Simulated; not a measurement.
# The cluster Li₂Br₂: a spread of methods and bases, part 2 of 2

Gaussian basis; the settings change from run to run.

## 8. BHLYP/def2-SVPD

Set apart from the defaults: a grid of angular degree 11, D3(BJ) with three-body dispersion.

Contents of in.yaml:

```yaml
crystal:
  periodic: [false, false, false]
  atoms:
    - {symbol: Li, position_ang: [1.212266, -0.490388, 0.280045]}
    - {symbol: Li, position_ang: [-1.212219, 0.490517, -0.279905]}
    - {symbol: Br, position_ang: [-0.797585, -1.287917, 1.196706]}
    - {symbol: Br, position_ang: [0.797538, 1.287788, -1.196847]}
basis:
  gaussian: {orbitals: def2-SVPD, final_grid: {core_spheres: 5, valence_spheres: 4, degree: 11}}
hamiltonian: {xc: {name: BHLYP}, dispersion: d3bjatm}
output: {forces: true}
```

The run is started by

```sh
> dft run in.yaml --threads 2 --pin off --events-out ev --progress --plain --max-ram 4352MiB
```

Standard output, cut to the lines that bear on the results:

```text
Functional definition: BHLYP
  name "BHLYP"
  cite "Becke, J. Chem. Phys. 98, 1372 (1993) doi:10.1063/1.464304"
  cite "Becke, Phys. Rev. A 38, 3098 (1988) doi:10.1103/PhysRevA.38.3098"
  cite "Lee, Yang & Parr, Phys. Rev. B 37, 785 (1988) doi:10.1103/PhysRevB.37.785"
[...]
1120 factors; integrals over basis functions are off by at most 2.9e-4 eV
[...]
mean field -140490.80708169 eV, -5162.9419321628 hartree, gradient 8.0e-5 eV, S^2 0.000000; 0 other end points of the search recorded, 0 dependent functions left out
[...]
reference -140490.80722068 eV, -5162.9419372705 hartree; 38, 38 occupied and 68, 68 virtual orbitals, 1120 factors
Total energy: -140491.05503162 eV, -5162.9510441547 hartree
Atom 0 at     1.212266    -0.490388     0.280045 Å, force     0.049109    -0.020283     0.011576 eV/Å
Atom 1 at    -1.212219     0.490517    -0.279905 Å, force    -0.049336     0.020079    -0.011617 eV/Å
Atom 2 at    -0.797585    -1.287917     1.196706 Å, force    -0.028578    -0.046631     0.043420 eV/Å
Atom 3 at     0.797538     1.287788    -1.196847 Å, force     0.028805     0.046836    -0.043379 eV/Å
Dipole moment:     0.000064     0.000140     0.000141 e Å
```

Wall time 1.9 s (2 threads of Arm Neoverse V1, shared host).

Largest force 0.070 eV/Å, dipole 0.00 D.

## 9. PBE/def2-mTZVPP

Options: D3(BJ) dispersion.

Changes to in.yaml since step 8:

```diff
@@ -8,4 +8,4 @@
 basis:
-  gaussian: {orbitals: def2-SVPD, final_grid: {core_spheres: 5, valence_spheres: 4, degree: 11}}
-hamiltonian: {xc: {name: BHLYP}, dispersion: d3bjatm}
+  gaussian: {orbitals: def2-mTZVPP}
+hamiltonian: {xc: {name: PBE}, dispersion: d3bj}
 output: {forces: true}
```

The command is unchanged.

Standard output, cut to the lines that bear on the results:

```text
Functional definition: PBE
  name "PBE"
  cite "Perdew, Burke & Ernzerhof, Phys. Rev. Lett. 77, 3865 (1996) doi:10.1103/PhysRevLett.77.3865"
  parent pbe
[...]
998 factors; their error is unknown
[...]
mean field -140485.61079726 eV, -5162.7509722322 hartree, gradient 6.5e-5 eV, S^2 0.000000; 0 other end points of the search recorded, 0 dependent functions left out
[...]
reference -140485.61084198 eV, -5162.7509738755 hartree; 38, 38 occupied and 56, 56 virtual orbitals, 998 factors
Total energy: -140485.72827281 eV, -5162.7552893789 hartree
Atom 0 at     1.212266    -0.490388     0.280045 Å, force     0.038976    -0.016174     0.009220 eV/Å
Atom 1 at    -1.212219     0.490517    -0.279905 Å, force    -0.039186     0.015964    -0.009273 eV/Å
Atom 2 at    -0.797585    -1.287917     1.196706 Å, force    -0.040839    -0.066401     0.061801 eV/Å
Atom 3 at     0.797538     1.287788    -1.196847 Å, force     0.041050     0.066610    -0.061747 eV/Å
Dipole moment:     0.000063     0.000139     0.000144 e Å
```

It took 1.6 s on 2 threads of Arm Neoverse V1, shared host.

Largest force 0.100 eV/Å, dipole 0.00 D.

## 10. B3LYP5/def2-mTZVPP

Changes to in.yaml since step 9:

```diff
@@ -9,3 +9,3 @@
   gaussian: {orbitals: def2-mTZVPP}
-hamiltonian: {xc: {name: PBE}, dispersion: d3bj}
-output: {forces: true}
+hamiltonian: {xc: {name: B3LYP5}}
+scf: {omitted_lower_state_checks: [starts]}
```

Launched as before.

Standard output, cut to the lines that bear on the results:

```text
Functional definition: B3LYP5
  name "B3LYP5"
  cite "Stephens, Devlin, Chabalowski & Frisch, J. Phys. Chem. 98, 11623 (1994) doi:10.1021/j100096a001"
  cite "Becke, Phys. Rev. A 38, 3098 (1988) doi:10.1103/PhysRevA.38.3098"
  cite "Lee, Yang & Parr, Phys. Rev. B 37, 785 (1988) doi:10.1103/PhysRevB.37.785"
  cite "Vosko, Wilk & Nusair, Can. J. Phys. 58, 1200 (1980) doi:10.1139/p80-159"
[...]
936 factors; integrals over basis functions are off by at most 3.6e-4 eV
[...]
mean field -140501.92822603 eV, -5163.3506266792 hartree, gradient 9.4e-6 eV, S^2 0.000000; 0 other end points of the search recorded, 0 dependent functions left out
reference -140501.92845717 eV, -5163.3506351734 hartree; 38, 38 occupied and 56, 56 virtual orbitals, 936 factors
Total energy: -140501.92845717 eV, -5163.3506351734 hartree
Checks for a lower state left out: starts
```

Run time: 1.7 s. Hardware: 2 threads of Arm Neoverse V1, shared host.

## 11. r2SCAN50/def2-TZVP

This run has the search for lower states set to light.

Changes to in.yaml since step 10:

```diff
@@ -8,4 +8,5 @@
 basis:
-  gaussian: {orbitals: def2-mTZVPP}
-hamiltonian: {xc: {name: B3LYP5}}
-scf: {omitted_lower_state_checks: [starts]}
+  gaussian: {orbitals: def2-TZVP}
+hamiltonian: {xc: {name: r2SCAN50}}
+scf: {lower_state_search: light}
+output: {forces: true}
```

Launched as before.

Standard output, cut to the lines that bear on the results:

```text
Functional definition: r2SCAN50
  name "r2SCAN50"
  cite "Bursch, Neugebauer, Ehlert & Grimme, J. Chem. Phys. 156, 134105 (2022) doi:10.1063/5.0086040"
  cite "Furness, Kaplan, Ning, Perdew & Sun, J. Phys. Chem. Lett. 11, 8208 (2020) doi:10.1021/acs.jpclett.0c02405"
  cite "Furness, Kaplan, Ning, Perdew & Sun, J. Phys. Chem. Lett. 11, 9248 (2020) doi:10.1021/acs.jpclett.0c03077"
  parent r2scan
[...]
948 factors; integrals over basis functions are off by at most 6.8e-4 eV
[...]
mean field -140507.17841165 eV, -5163.5435674421 hartree, gradient 1.6e-5 eV, S^2 0.000000; 0 other end points of the search recorded, 0 dependent functions left out
[...]
reference -140507.17841906 eV, -5163.5435677143 hartree; 38, 38 occupied and 86, 86 virtual orbitals, 948 factors
Total energy: -140507.17841906 eV, -5163.5435677143 hartree
Atom 0 at     1.212266    -0.490388     0.280045 Å, force     0.019120    -0.008153     0.004627 eV/Å
Atom 1 at    -1.212219     0.490517    -0.279905 Å, force    -0.019340     0.007922    -0.004697 eV/Å
Atom 2 at    -0.797585    -1.287917     1.196706 Å, force     0.017908     0.028463    -0.026335 eV/Å
Atom 3 at     0.797538     1.287788    -1.196847 Å, force    -0.017687    -0.028231     0.026405 eV/Å
Dipole moment:     0.000066     0.000147     0.000150 e Å
```

Wall time 6 s (2 threads of Arm Neoverse V1, shared host).

Largest force 0.043 eV/Å, dipole 0.00 D.

## 12. CAM-B3LYP/def2-mTZVP

Set apart from the defaults: charge +1, multiplicity 2, atoms shaken by 0.15 Å, the search for lower states set to off.

Contents of in.yaml:

```yaml
crystal:
  periodic: [false, false, false]
  atoms:
    - {symbol: Li, position_ang: [1.229702, -0.455247, 0.244271]}
    - {symbol: Li, position_ang: [-1.097090, 0.284038, -0.303439]}
    - {symbol: Br, position_ang: [-0.894947, -1.214507, 1.133478]}
    - {symbol: Br, position_ang: [0.610188, 1.163337, -0.917462]}
basis:
  gaussian: {orbitals: def2-mTZVP}
total_charge: 1
magnetization: {spin_polarized: true, initial_magnetization: 1}
hamiltonian: {xc: {name: CAM-B3LYP}}
scf: {lower_state_search: off}
```

Launched as before.

Standard output, cut to the lines that bear on the results:

```text
Functional definition: CAM-B3LYP
  name "CAM-B3LYP"
  cite "Yanai, Tew & Handy, Chem. Phys. Lett. 393, 51 (2004) doi:10.1016/j.cplett.2004.06.011"
  cite "Iikura, Tsuneda, Yanai & Hirao, J. Chem. Phys. 115, 3540 (2001) doi:10.1063/1.1383587"
  cite "Becke, Phys. Rev. A 38, 3098 (1988) doi:10.1103/PhysRevA.38.3098"
  cite "Lee, Yang & Parr, Phys. Rev. B 37, 785 (1988) doi:10.1103/PhysRevB.37.785"
  cite "Vosko, Wilk & Nusair, Can. J. Phys. 58, 1200 (1980) doi:10.1139/p80-159"
[...]
  # Exact exchange under (alpha + beta erf(omega r))/r, Becke's under what is left of 1/r.
[...]
841 factors; integrals over basis functions are off by at most 7.3e-5 eV
256 factors; integrals over basis functions are off by at most 1.1e-5 eV
[...]
mean field -140503.36541322 eV, -5163.4034423340 hartree, gradient 9.0e-6 eV, S^2 0.756771; 0 other end points of the search recorded, 0 dependent functions left out
reference -140503.36552718 eV, -5163.4034465223 hartree; 38, 37 occupied and 50, 51 virtual orbitals, 841 factors
Total energy: -140503.36552718 eV, -5163.4034465223 hartree
Checks for a lower state left out: stability, starts, cluster_reference, orbital_swaps, neighbouring_geometries, increment
```

Run time: 4 s. Hardware: 2 threads of Arm Neoverse V1, shared host.

⟨S²⟩ 0.757.

## 13. wB97/STO-3G

Contents of in.yaml:

```yaml
crystal:
  periodic: [false, false, false]
  atoms:
    - {symbol: Li, position_ang: [1.212266, -0.490388, 0.280045]}
    - {symbol: Li, position_ang: [-1.212219, 0.490517, -0.279905]}
    - {symbol: Br, position_ang: [-0.797585, -1.287917, 1.196706]}
    - {symbol: Br, position_ang: [0.797538, 1.287788, -1.196847]}
basis:
  gaussian: {orbitals: STO-3G}
hamiltonian: {xc: {name: wB97}}
```

The command is unchanged.

Standard output, cut to the lines that bear on the results:

```text
Functional definition: wB97
  name "wB97"
  cite "Chai & Head-Gordon, J. Chem. Phys. 128, 084106 (2008) doi:10.1063/1.2834918"
  cite "Becke, J. Chem. Phys. 107, 8554 (1997) doi:10.1063/1.475007"
[...]
  # The coefficients of nought are those of the uniform gas.
[...]
      + integral(e_c_pw_opposite_spin*poly(b97_u_opposite, 1, cos1, cos2, cos3, cos4))
475 factors; integrals over basis functions are off by at most 5.8e-4 eV
174 factors; integrals over basis functions are off by at most 1.9e-5 eV
[...]
mean field -138979.39613523 eV, -5107.3986043514 hartree, gradient 3.5e-5 eV, S^2 0.000000; 0 other end points of the search recorded, 0 dependent functions left out
reference -138979.39612334 eV, -5107.3986039145 hartree; 38, 38 occupied and 8, 8 virtual orbitals, 475 factors
Total energy: -138979.39612334 eV, -5107.3986039145 hartree
```

It took 2.2 s on 2 threads of Arm Neoverse V1, shared host.

## 14. All runs side by side

| level | charge | multiplicity | geometry | functions | energy (eV) | time |
| --- | --- | --- | --- | --- | --- | --- |
| RPBE/6-31G* | 1 | 2 | shaken | 100 | -140474.190 | 4.1 s |
| BLYP/x2c-TZVPPall | 0 | 1 | relaxed, point charge | 134 | -142259.667 | 2.4 s |
| RPBE/aug-cc-pVDZ | 0 | 1 | relaxed | 118 | -140498.245 | 2.7 s |
| BHLYP/def2-TZVPP | 0 | 3 | shaken | 134 | -140502.222 | 17 s |
| CAM-B3LYP/x2c-TZVPPall | 0 | 1 | shaken | 134 | -142263.745 | 8.5 s |
| CCSDT/STO-3G | 0 | 1 | relaxed, point charge | 46 | -138896.137 | 18 s |
| BHLYP/def2-SVPD | 0 | 1 | relaxed | 106 | -140491.055 | 1.9 s |
| PBE/def2-mTZVPP | 0 | 1 | relaxed | 94 | -140485.728 | 1.6 s |
| B3LYP5/def2-mTZVPP | 0 | 1 | relaxed | 94 | -140501.928 | 1.7 s |
| r2SCAN50/def2-TZVP | 0 | 1 | relaxed | 124 | -140507.178 | 6 s |
| CAM-B3LYP/def2-mTZVP | 1 | 2 | shaken | 88 | -140503.366 | 4 s |
| wB97/STO-3G | 0 | 1 | relaxed | 46 | -138979.396 | 2.2 s |

## 15. Outcome

The summary covers parts 1 to 2.

```
                                         quantity                   value
                                             runs                      12
                                         quickest  PBE/def2-mTZVPP, 1.6 s
                                          slowest      CCSDT/STO-3G, 18 s
spread of total energies, same state and geometry               1527.8 eV
                  dipole, same state and geometry          0.00 to 0.00 D
```

What this shows: CCSDT/STO-3G took 11 times as long as PBE/def2-mTZVPP. The jobs differ in tasks and options as well as level. The totals spread over 1528 eV; they can't be compared across methods or bases. At the PBE0-D4/def2-TZVP geometry and in the same state, runs without warnings or point charges leave forces up to 0.44 eV/Å (RPBE/aug-cc-pVDZ), against 0.8 eV/Å where the atoms were moved.
